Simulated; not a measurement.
We consider zinc-blende ZnSe, described by PBEsol (PAW).

Total energies, extrapolated to zero smearing (they compare only within this program, potentials and cutoff):

```tsv
system	energy (eV/atom)
zinc-blende ZnSe, relaxed	-4353.2289
hcp Zn	-3280.9072
trigonal Se	-5424.2077
```

Q: Work out the formation enthalpy per atom.

A: ΔH_f ≈ ΔE = -4353.2289 − [1 × (-3280.9072) + 1 × (-5424.2077)]/2 = -0.671 eV/atom (0 K, no vibrations). The reference value is -0.85 eV/atom (measured, 298 K, no zero-point or thermal correction; as tabulated in Zhang et al. (2018), doi:10.1038/s41524-018-0065-z), a difference of +0.179 eV/atom.

The PAW data were made under PBE.
